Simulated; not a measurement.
# C₃H₅NO: one molecule under many settings

How do the results and run time of C₃H₅NO respond when the settings are drawn wide?

The runs use an electronic-structure code, Gaussian basis; the settings change from run to run.

## 1. The relaxed structure

The structure was relaxed beforehand with PBE0-D4 in a triple-zeta def2 set.

SMILES `COC#CN`, 10 atoms, charge 0, spin multiplicity 1.

Atoms are counted from 1 here; the program's logs count them from 0.

Bond lengths: C1–O2 1.429 Å, C1–H6 1.092 Å, C1–H7 1.092 Å, C1–H8 1.089 Å, O2–C3 1.301 Å, C3–C4 1.201 Å, C4–N5 1.351 Å, N5–H9 1.009 Å, N5–H10 1.009 Å. Angles: O2–C1–H6 110.2°, O2–C1–H7 110.2°, O2–C1–H8 106.3°, H6–C1–H7 109.7°, H6–C1–H8 110.2°, H7–C1–H8 110.2°, C1–O2–C3 114.5°, O2–C3–C4 178.3°, C3–C4–N5 177.4°, C4–N5–H9 114.9°, C4–N5–H10 114.9°, H9–N5–H10 111.6°.

Geometry (Å):

```
C    -1.3392   -1.5803   -0.1301
O    -0.0932   -1.3413    0.5285
C     0.4106   -0.1607    0.3159
C     0.9041    0.9205    0.1409
N     1.4106    2.1510   -0.0924
H    -2.0902   -0.8651    0.2131
H    -1.2162   -1.4943   -1.2121
H    -1.6360   -2.5936    0.1353
H     1.4581    2.7507    0.7177
H     2.2746    2.1620   -0.6136
```

## 2. RPBE/def2-mTZVP

File in.yaml:

```yaml
crystal:
  periodic: [false, false, false]
  atoms:
    - {symbol: C, position_ang: [-1.339197, -1.580275, -0.130100]}
    - {symbol: O, position_ang: [-0.093194, -1.341269, 0.528486]}
    - {symbol: C, position_ang: [0.410584, -0.160748, 0.315857]}
    - {symbol: C, position_ang: [0.904060, 0.920550, 0.140880]}
    - {symbol: N, position_ang: [1.410647, 2.150951, -0.092417]}
    - {symbol: H, position_ang: [-2.090161, -0.865058, 0.213091]}
    - {symbol: H, position_ang: [-1.216169, -1.494342, -1.212108]}
    - {symbol: H, position_ang: [-1.635994, -2.593630, 0.135339]}
    - {symbol: H, position_ang: [1.458107, 2.750685, 0.717704]}
    - {symbol: H, position_ang: [2.274616, 2.162034, -0.613632]}
basis:
  gaussian: {orbitals: def2-mTZVP}
hamiltonian: {xc: {name: RPBE}}
output: {forces: true}
```

On the command line:

```sh
$ dft run in.yaml --threads 2 --pin off --events-out ev --progress --plain --max-ram 4352MiB
```

Output, shortened:

```text
Functional definition: RPBE
  name "RPBE"
  cite "Hammer, Hansen & Nørskov, Phys. Rev. B 59, 7413 (1999) doi:10.1103/PhysRevB.59.7413"
  cite "Perdew, Burke & Ernzerhof, Phys. Rev. Lett. 77, 3865 (1996) doi:10.1103/PhysRevLett.77.3865"
[...]
1062 factors; their error is unknown
[...]
mean field -6728.88613943 eV, -247.2820046212 hartree, gradient 1.7e-5 eV, S^2 0.000000; 0 other end points of the search recorded, 0 dependent functions left out
[...]
reference -6728.88617988 eV, -247.2820061076 hartree; 19, 19 occupied and 96, 96 virtual orbitals, 1062 factors
Total energy: -6728.88617988 eV, -247.2820061076 hartree
Atom 0 at    -1.339197    -1.580275    -0.130100 Å, force    -0.503522    -0.125214    -0.253415 eV/Å
Atom 1 at    -0.093194    -1.341269     0.528486 Å, force     0.423722    -0.700236     0.569203 eV/Å
Atom 2 at     0.410584    -0.160748     0.315857 Å, force    -0.267035    -0.685820     0.139304 eV/Å
Atom 3 at     0.904060     0.920550     0.140880 Å, force     0.495274     0.987238    -0.132504 eV/Å
Atom 4 at     1.410647     2.150951    -0.092417 Å, force    -0.315117     0.241619    -0.299917 eV/Å
Atom 5 at    -2.090161    -0.865058     0.213091 Å, force    -0.262896     0.172193     0.064673 eV/Å
Atom 6 at    -1.216169    -1.494342    -1.212108 Å, force    -0.027159     0.002419    -0.319649 eV/Å
Atom 7 at    -1.635994    -2.593630     0.135339 Å, force    -0.115058    -0.284452     0.055034 eV/Å
Atom 8 at     1.458107     2.750685     0.717704 Å, force     0.093145     0.335014     0.402881 eV/Å
Atom 9 at     2.274616     2.162034    -0.613632 Å, force     0.478646     0.057239    -0.225610 eV/Å
Dipole moment:    -0.006559     0.118359    -0.056435 e Å
```

Wall time 1.4 s (2 threads of Arm Neoverse V2, shared host).

Largest force 1.112 eV/Å, dipole 0.63 D.

## 3. B97M-V/6-31G*

Edit in.yaml of step 2 so:

```diff
@@ -14,4 +14,4 @@
 basis:
-  gaussian: {orbitals: def2-mTZVP}
-hamiltonian: {xc: {name: RPBE}}
+  gaussian: {orbitals: "6-31G*"}
+hamiltonian: {xc: {name: B97M-V}}
 output: {forces: true}
```

Launched as before.

Output, shortened:

```text
Functional definition: B97M-V
  name "B97M-V"
  cite "Mardirossian & Head-Gordon, J. Chem. Phys. 142, 074111 (2015) doi:10.1063/1.4907719"
  cite "Becke, J. Chem. Phys. 107, 8554 (1997) doi:10.1063/1.475007"
  cite "Vydrov & Van Voorhis, J. Chem. Phys. 133, 244103 (2010) doi:10.1063/1.3521275"
  # Of w^i u^j: cxij and so on, Table III.
[...]
  gx(w, u) = cx00 + cx01*u + cx02*u^2 + (cx10 + cx11*u)*w
  gss(w, u) = css00 + css02*u^2 + css10*w + (css32*w^3 + css42*w^4)*u^2
  gos(w, u) = cos00 + cos01*u + cos03*u^3 + cos10*w + cos32*w^3*u^2
[...]
      + integral(e_c_pw_mod_opposite_spin*gos(b97_w_opposite, b97_u_opposite)) + vv10(b, c)
1028 factors; their error is unknown
[...]
mean field -6725.25341719 eV, -247.1485045413 hartree, gradient 3.2e-5 eV, S^2 0.000000; 0 other end points of the search recorded, 0 dependent functions left out
[...]
Atom 0 at    -1.339197    -1.580275    -0.130100 Å, force    -0.143310     0.044925    -0.107643 eV/Å
Atom 1 at    -0.093194    -1.341269     0.528486 Å, force     0.022014    -0.450352     0.212474 eV/Å
Atom 2 at     0.410584    -0.160748     0.315857 Å, force    -0.106689    -0.076833    -0.031460 eV/Å
Atom 3 at     0.904060     0.920550     0.140880 Å, force     0.225575     0.356276    -0.019295 eV/Å
Atom 4 at     1.410647     2.150951    -0.092417 Å, force    -0.192716     0.125845    -0.173707 eV/Å
Atom 5 at    -2.090161    -0.865058     0.213091 Å, force     0.006024    -0.020625    -0.029187 eV/Å
Atom 6 at    -1.216169    -1.494342    -1.212108 Å, force    -0.026707     0.002924     0.024300 eV/Å
Atom 7 at    -1.635994    -2.593630     0.135339 Å, force     0.041920     0.046385     0.005221 eV/Å
Atom 8 at     1.458107     2.750685     0.717704 Å, force     0.108075    -0.029583     0.025163 eV/Å
Atom 9 at     2.274616     2.162034    -0.613632 Å, force     0.065815     0.001037     0.094135 eV/Å
Dipole moment:    -0.011607     0.122832    -0.061487 e Å
```

Wall time 4.8 s (2 threads of Arm Neoverse V2, shared host).

Largest force 0.498 eV/Å, dipole 0.66 D.

## 4. RPA/def2-SVP

Options: charge +1, multiplicity 2, atoms shaken by 0.03 Å, correlated electrons set to outside_noble_gas, high accuracy.

File in.yaml:

```yaml
crystal:
  periodic: [false, false, false]
  atoms:
    - {symbol: C, position_ang: [-1.383754, -1.578795, -0.102254]}
    - {symbol: O, position_ang: [-0.107422, -1.351470, 0.517255]}
    - {symbol: C, position_ang: [0.387567, -0.146147, 0.302313]}
    - {symbol: C, position_ang: [0.873196, 0.967259, 0.106994]}
    - {symbol: N, position_ang: [1.376262, 2.202979, -0.118841]}
    - {symbol: H, position_ang: [-2.093446, -0.879737, 0.243090]}
    - {symbol: H, position_ang: [-1.232827, -1.483667, -1.180831]}
    - {symbol: H, position_ang: [-1.613944, -2.604962, 0.161007]}
    - {symbol: H, position_ang: [1.512022, 2.703642, 0.722594]}
    - {symbol: H, position_ang: [2.264885, 2.188294, -0.626586]}
basis:
  gaussian: {orbitals: def2-SVP}
total_charge: 1
magnetization: {spin_polarized: true, initial_magnetization: 1}
hamiltonian: {xc: {name: HF}}
correlation: {method: rpa, electrons: outside_noble_gas}
accuracy: high
```

The command is unchanged.

Output:

```text
Functional definition: HF
  name "HF"
  cite "Fock, Z. Phys. 61, 126 (1930) doi:10.1007/BF01340294"
  parent pbe
  exchange = exact_x
  correlation = 0
2245 factors; integrals over basis functions are off by at most 3.6e-8 eV
mean field evaluation 1: about -6670.4793 eV, gradient 2.5e1 eV
mean field evaluation 2: about -6670.4879 eV, gradient 2.5e1 eV
mean field evaluation 4: about -6673.4279 eV, gradient 3.9e0 eV
mean field evaluation 8: about -6673.5299 eV, gradient 2.8e-1 eV
mean field evaluation 16: about -6673.5371 eV, gradient 2.2e-8 eV
mean field evaluation 32: about -6672.9906 eV, gradient 1.8e0 eV
mean field -6673.53714523 eV, -245.2479666014 hartree, gradient 2.2e-8 eV, S^2 0.804297; 4 other end points of the search recorded, 0 dependent functions left out
5 core orbitals not correlated: weight in the atoms' cores, before any rotation towards them, 1.000 or more for the frozen orbitals, at most 0.000 for the correlated occupied ones
reference -6673.53714523 eV, -245.2479666014 hartree; 14, 13 occupied and 76, 77 virtual orbitals, 2245 factors
Total energy: -6695.39105000 eV, -246.0510827884 hartree
```

Wall time 5.5 s (2 threads of Arm Neoverse V2, shared host); peak memory 0.39 GiB.

⟨S²⟩ 0.804.

## 5. RPBE/STO-3G

This run has atoms shaken by 0.15 Å, D4 dispersion, high accuracy.

File in.yaml:

```yaml
crystal:
  periodic: [false, false, false]
  atoms:
    - {symbol: C, position_ang: [-1.181006, -1.831107, -0.065898]}
    - {symbol: O, position_ang: [0.082636, -1.355757, 0.405815]}
    - {symbol: C, position_ang: [0.341774, 0.094980, 0.413414]}
    - {symbol: C, position_ang: [1.091413, 0.994779, 0.397052]}
    - {symbol: N, position_ang: [1.523045, 2.149966, -0.190461]}
    - {symbol: H, position_ang: [-2.135731, -0.900088, 0.039895]}
    - {symbol: H, position_ang: [-1.033731, -1.601613, -1.014786]}
    - {symbol: H, position_ang: [-1.707033, -2.487381, 0.079502]}
    - {symbol: H, position_ang: [1.229333, 2.786036, 0.804558]}
    - {symbol: H, position_ang: [2.004106, 2.166045, -0.539074]}
basis:
  gaussian: {orbitals: STO-3G}
hamiltonian: {xc: {name: RPBE}, dispersion: d4}
accuracy: high
```

Same command.

Output:

```text
Functional definition: RPBE
  name "RPBE"
  cite "Hammer, Hansen & Nørskov, Phys. Rev. B 59, 7413 (1999) doi:10.1103/PhysRevB.59.7413"
  cite "Perdew, Burke & Ernzerhof, Phys. Rev. Lett. 77, 3865 (1996) doi:10.1103/PhysRevLett.77.3865"
  parameter kappa = 0.804
  parameter beta = 0.06672455060314922
  exchange = rpbe_x(kappa = kappa, mu = beta*pi^2/3)
  correlation = pbe_c(beta = beta)
583 factors; integrals over basis functions are off by at most 3.3e-8 eV
mean field evaluation 1: about -6618.7677 eV, gradient 1.5e1 eV
mean field evaluation 2: about -6617.7867 eV, gradient 2.3e1 eV
mean field evaluation 4: about -6619.4726 eV, gradient 2.9e0 eV
mean field evaluation 8: about -6619.3453 eV, gradient 1.4e-1 eV
mean field evaluation 16: about -6619.3453 eV, gradient 4.9e-6 eV
mean field -6619.34532630 eV, -243.2564539881 hartree, gradient 4.3e-8 eV, S^2 0.000000; 0 other end points of the search recorded, 0 dependent functions left out
reference -6619.34532872 eV, -243.2564540770 hartree; 19, 19 occupied and 11, 11 virtual orbitals, 583 factors
Total energy: -6619.95601559 eV, -243.2788964056 hartree
```

Run time: 1.2 s. Hardware: 2 threads of Arm Neoverse V2, shared host.

## 6. r2SCANh/def2-TZVP

Set apart from the defaults: atoms shaken by 0.03 Å, relativity set to scalar.

File in.yaml:

```yaml
crystal:
  periodic: [false, false, false]
  atoms:
    - {symbol: C, position_ang: [-1.339464, -1.591534, -0.082083]}
    - {symbol: O, position_ang: [-0.012196, -1.393294, 0.487247]}
    - {symbol: C, position_ang: [0.341720, -0.169964, 0.300150]}
    - {symbol: C, position_ang: [0.859569, 0.939540, 0.055820]}
    - {symbol: N, position_ang: [1.336484, 2.171941, -0.071899]}
    - {symbol: H, position_ang: [-2.127277, -0.858814, 0.222362]}
    - {symbol: H, position_ang: [-1.252287, -1.485545, -1.226329]}
    - {symbol: H, position_ang: [-1.633150, -2.597529, 0.159159]}
    - {symbol: H, position_ang: [1.460398, 2.755534, 0.650173]}
    - {symbol: H, position_ang: [2.299201, 2.166445, -0.565288]}
basis:
  gaussian: {orbitals: def2-TZVP}
hamiltonian: {xc: {name: r2SCANh}, pseudopotentials: {relativity: scalar}}
output: {forces: true}
```

Same command.

Output, shortened:

```text
Functional definition: r2SCANh
  name "r2SCANh"
  cite "Bursch, Neugebauer, Ehlert & Grimme, J. Chem. Phys. 156, 134105 (2022) doi:10.1063/5.0086040"
  cite "Furness, Kaplan, Ning, Perdew & Sun, J. Phys. Chem. Lett. 11, 8208 (2020) doi:10.1021/acs.jpclett.0c02405"
  cite "Furness, Kaplan, Ning, Perdew & Sun, J. Phys. Chem. Lett. 11, 9248 (2020) doi:10.1021/acs.jpclett.0c03077"
  parent r2scan
[...]
1066 factors; their error is unknown
[...]
mean field -6727.57309397 eV, -247.2337510904 hartree, gradient 7.5e-5 eV, S^2 0.000000; 0 other end points of the search recorded, 0 dependent functions left out
[...]
reference -6727.57310428 eV, -247.2337514693 hartree; 19, 19 occupied and 166, 166 virtual orbitals, 1066 factors
Total energy: -6727.57310428 eV, -247.2337514693 hartree
Relativity: scalar
Atom 0 at    -1.339464    -1.591534    -0.082083 Å, force    -0.200142     0.260477    -2.091576 eV/Å
Atom 1 at    -0.012196    -1.393294     0.487247 Å, force    -1.631548    -0.083310    -0.083581 eV/Å
Atom 2 at     0.341720    -0.169964     0.300150 Å, force     2.650903     4.488063    -0.883026 eV/Å
Atom 3 at     0.859569     0.939540     0.055820 Å, force    -2.056861    -4.348572     1.631637 eV/Å
Atom 4 at     1.336484     2.171941    -0.071899 Å, force     2.779841    -1.432699    -5.040918 eV/Å
Atom 5 at    -2.127277    -0.858814     0.222362 Å, force     1.028751    -0.421158     0.292034 eV/Å
Atom 6 at    -1.252287    -1.485545    -1.226329 Å, force    -0.060955    -0.239907     1.648241 eV/Å
Atom 7 at    -1.633150    -2.597529     0.159159 Å, force    -0.108781    -0.354318     0.168174 eV/Å
Atom 8 at     1.460398     2.755534     0.650173 Å, force    -0.164868     2.112452     3.675392 eV/Å
Atom 9 at     2.299201     2.166445    -0.565288 Å, force    -2.236341     0.018972     0.683623 eV/Å
Dipole moment:    -0.025775     0.109213    -0.010749 e Å
```

Run time: 5.5 s. Hardware: 2 threads of Arm Neoverse V2, shared host; peak memory 0.39 GiB.

Largest force 5.932 eV/Å, dipole 0.54 D.

[end of part 1 of 2]
